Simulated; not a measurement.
A calculation on 1T (CdI2-type) HfS2 returned lattice constant a 3.649 Å, lattice parameter c 6.598 Å.

For reference: lattice constant a 3.635 Å (measured, temperature not stated, not corrected to a static lattice; as tabulated in Björkman (2014), arXiv:1406.2436); lattice parameter c 5.83 Å (measured, temperature not stated, zero-point anharmonic expansion removed (computed with revB86b-DF2); no thermal correction; as tabulated in Björkman (2014), arXiv:1406.2436).

Which level of theory produced these numbers?
A) PBE0
B) PBE-D4
C) PBE-D3(BJ)

A, PBE0

The others give: PBE-D4 3.616 Å, 5.861 Å; PBE-D3(BJ) 3.606 Å, 5.769 Å. HSE06, also without a dispersion term, gives 3.649 Å, 6.679 Å. Layers so weakly held leave c loosely fixed, so its difference from PBE0 means little: fits to the pressure put the two at 25.80 and 25.72 Å³/atom.

Unless a cell is named, each level is at its own relaxed cell (HSE06 25.67, PBE-D3(BJ) 21.65, PBE-D4 22.12, PBE0 25.36 Å³/atom).

Caveats: the cell comes from a level without a dispersion term, which matters for the spacing of layers, chains or molecules (HSE06, PBE0). The program's density-functional and Hartree–Fock values are scalar-relativistic unless marked +SOC, with PAW data made under PBE.
